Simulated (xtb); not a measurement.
xtb input (GFN2-xTB):

```bash
xtb mol.xyz --gfn 2 --sp --chrg 0 --uhf 2
```
mol.xyz:
```
7

C     -1.15248065     0.15530149    -0.12643271
C      0.23705077     0.10083582     0.48029880
O      1.17845747    -0.37915441    -0.29246836
H     -1.19061823     0.81243426    -1.00374565
H     -1.84327678     0.52850934     0.62808271
H     -1.46909320    -0.84233405    -0.43190649
H      0.56790763     0.99780181     1.02411967
```

Output:

```
           -------------------------------------------------
          |                Calculation Setup                |
           -------------------------------------------------

           -------------------------------------------------
          |                 G F N 2 - x T B                 |
           -------------------------------------------------

        Reference                      10.1021/acs.jctc.8b01176
      * Hamiltonian:
        H0-scaling (s, p, d)           1.850000    2.230000    2.230000
        zeta-weighting                 0.500000
      * Dispersion:
        s8                             2.700000
        a1                             0.520000
        a2                             5.000000
        s9                             5.000000
      * Repulsion:
        kExp                           1.500000    1.000000
        rExp                           1.000000
      * Coulomb:
        alpha                          2.000000
        third order                    shell-resolved
        anisotropic                    true
        a3                             3.000000
        a5                             4.000000
        cn-shift                       1.200000
        cn-exp                         4.000000
        max-rad                        5.000000

          ...................................................
          :                      SETUP                      :
          :.................................................:
          :  # basis functions                  16          :
          :  # atomic orbitals                  16          :
          :  # shells                           10          :
          :  # electrons                        18          :
          :  max. iterations                   250          :
          :  Hamiltonian                  GFN2-xTB          :
          :  restarted?                      false          :
          :  GBSA solvation                  false          :
          :  PC potential                    false          :
          :  electronic temp.          300.0000000     K    :
          :  accuracy                    1.0000000          :
          :  -> integral cutoff          0.2500000E+02      :
          :  -> integral neglect         0.1000000E-07      :
          :  -> SCF convergence          0.1000000E-05 Eh   :
          :  -> wf. convergence          0.1000000E-03 e    :
          :  Broyden damping             0.4000000          :
          :  net charge                          0          :
          :  unpaired electrons                  2          :
          ...................................................

 iter      E             dE          RMSdq      gap      omega  full diag
   1    -10.3026713 -0.103027E+02  0.295E+00   10.58       0.0  T
   2    -10.3068130 -0.414163E-02  0.162E+00   10.50       1.0  T
   3    -10.3065333  0.279639E-03  0.691E-01   10.67       1.0  T
   4    -10.3073321 -0.798743E-03  0.161E-01   10.61       1.0  T
   5    -10.3074415 -0.109410E-03  0.929E-02   10.60       1.0  T
   6    -10.3074561 -0.145738E-04  0.368E-02   10.60       1.0  T
   7    -10.3074568 -0.791585E-06  0.592E-03   10.60       6.4  T
   8    -10.3074568  0.369502E-08  0.295E-03   10.60      12.8  T
   9    -10.3074569 -0.645063E-07  0.721E-04   10.60      52.4  T
  10    -10.3074569 -0.774378E-09  0.344E-05   10.60    1098.7  T

   *** convergence criteria satisfied after 10 iterations ***

         #    Occupation            Energy/Eh            Energy/eV
      -------------------------------------------------------------
         1        2.0000           -0.6957767             -18.9330
       ...           ...                  ...                  ...
         4        2.0000           -0.5456282             -14.8473
         5        2.0000           -0.5247762             -14.2799
         6        2.0000           -0.5194113             -14.1339
         7        2.0000           -0.4868625             -13.2482
         8        2.0000           -0.4769877             -12.9795
         9        1.0000           -0.4164255             -11.3315
        10        1.0000           -0.2917649              -7.9393 (HOMO)
        11                          0.0977458               2.6598 (LUMO)
        12                          0.1380320               3.7560
        13                          0.1616955               4.4000
        14                          0.1786510               4.8613
        15                          0.2404316               6.5425
        16                          0.3204080               8.7187
      -------------------------------------------------------------
                  HL-Gap            0.3895107 Eh           10.5991 eV
             Fermi-level           -0.2718581 Eh           -7.3976 eV

 transition dipole moment (au) for excitation:           9          10
     X       Y       Z
  -0.0701  -0.0637  -0.0571  total (au/Debye):    0.111   0.281
 dE (eV)             :    3.392
 oscillator strength :  0.14389E-02

 SCC (total)                   0 d,  0 h,  0 min,  0.002 sec
 SCC setup                      ...        0 min,  0.000 sec (  2.914%)
 Dispersion                     ...        0 min,  0.000 sec (  1.565%)
 classical contributions        ...        0 min,  0.000 sec (  0.738%)
 integral evaluation            ...        0 min,  0.000 sec ( 11.658%)
 iterations                     ...        0 min,  0.001 sec ( 47.638%)
 molecular gradient             ...        0 min,  0.000 sec ( 21.006%)
 printout                       ...        0 min,  0.000 sec ( 14.199%)

         :::::::::::::::::::::::::::::::::::::::::::::::::::::
         ::                     SUMMARY                     ::
         :::::::::::::::::::::::::::::::::::::::::::::::::::::
         :: total energy             -10.210885021408 Eh    ::
         :: gradient norm              0.039399944473 Eh/a0 ::
         :: HOMO-LUMO gap             10.599126206823 eV    ::
         ::.................................................::
         :: SCC energy               -10.307456744638 Eh    ::
         :: -> isotropic ES            0.017565811252 Eh    ::
         :: -> anisotropic ES          0.000669809944 Eh    ::
         :: -> anisotropic XC          0.003131684373 Eh    ::
         :: -> dispersion             -0.001986653946 Eh    ::
         :: repulsion energy           0.096571723229 Eh    ::
         :: add. restraining           0.000000000000 Eh    ::
         :: total charge              -0.000000000000 e     ::
         :::::::::::::::::::::::::::::::::::::::::::::::::::::

           -------------------------------------------------
          |                Property Printout                |
           -------------------------------------------------

    * Orbital Energies and Occupations

         #    Occupation            Energy/Eh            Energy/eV
      -------------------------------------------------------------
         1        2.0000           -0.6957767             -18.9330
         2        2.0000           -0.6330053             -17.2250
         3        2.0000           -0.5902471             -16.0614
         4        2.0000           -0.5456282             -14.8473
         5        2.0000           -0.5247762             -14.2799
         6        2.0000           -0.5194113             -14.1339
         7        2.0000           -0.4868625             -13.2482
         8        2.0000           -0.4769877             -12.9795
         9        1.0000           -0.4164255             -11.3315
        10        1.0000           -0.2917649              -7.9393 (HOMO)
        11                          0.0977458               2.6598 (LUMO)
        12                          0.1380320               3.7560
Note: The following floating-point exceptions are signalling: IEEE_DENORMAL
normal termination of xtb
        13                          0.1616955               4.4000
        14                          0.1786510               4.8613
        15                          0.2404316               6.5425
        16                          0.3204080               8.7187
      -------------------------------------------------------------
                  HL-Gap            0.3895107 Eh           10.5991 eV
             Fermi-level           -0.2718581 Eh           -7.3976 eV

     #   Z          covCN         q      C6AA      α(0)
     1   6 C        3.749    -0.083    22.152     6.713
     2   6 C        2.754     0.055    26.749     8.469
     3   8 O        0.855    -0.290    19.599     5.935
     4   1 H        0.924     0.066     2.126     2.280
     5   1 H        0.925     0.061     2.183     2.311
     6   1 H        0.924     0.079     1.989     2.205
     7   1 H        0.923     0.111     1.686     2.030

 Mol. C6AA /au·bohr⁶  :        395.561298
 Mol. C8AA /au·bohr⁸  :       8531.887085
 Mol. α(0) /au        :         29.944158

Wiberg/Mayer (AO) data.
largest (>0.10) Wiberg bond orders for each atom

 ---------------------------------------------------------------------------
     #   Z sym  total        # sym  WBO       # sym  WBO       # sym  WBO
 ---------------------------------------------------------------------------
     1   6 C    3.959 --     5 H    0.980     6 H    0.967     4 H    0.957
                             2 C    0.909     3 O    0.124
     2   6 C    3.344 --     3 O    1.578     1 C    0.909     7 H    0.823
     3   8 O    1.850 --     2 C    1.578     1 C    0.124     7 H    0.111
     4   1 H    0.994 --     1 C    0.957
     5   1 H    0.996 --     1 C    0.980
     6   1 H    0.993 --     1 C    0.967
     7   1 H    0.965 --     2 C    0.823     3 O    0.111
 ---------------------------------------------------------------------------

Topologies differ in total number of bonds
Writing topology from bond orders to xtbtopo.mol

molecular dipole:
                 x           y           z       tot (Debye)
 q only:       -0.903       0.441       0.328
   full:       -0.960       0.634       0.300       3.023
molecular quadrupole (traceless):
                xx          xy          yy          xz          yz          zz
 q only:       -0.706       0.978       0.288       1.163       0.433       0.418
  q+dip:       -1.484       1.752       1.066       1.663       0.859       0.418
   full:       -1.191       1.756       0.831       1.846       0.838       0.361

           -------------------------------------------------
          | TOTAL ENERGY              -10.210885021408 Eh   |
          | GRADIENT NORM               0.039399944473 Eh/α |
          | HOMO-LUMO GAP              10.599126206823 eV   |
           -------------------------------------------------

------------------------------------------------------------------------
------------------------------------------------------------------------
 total:
 SCF:
```
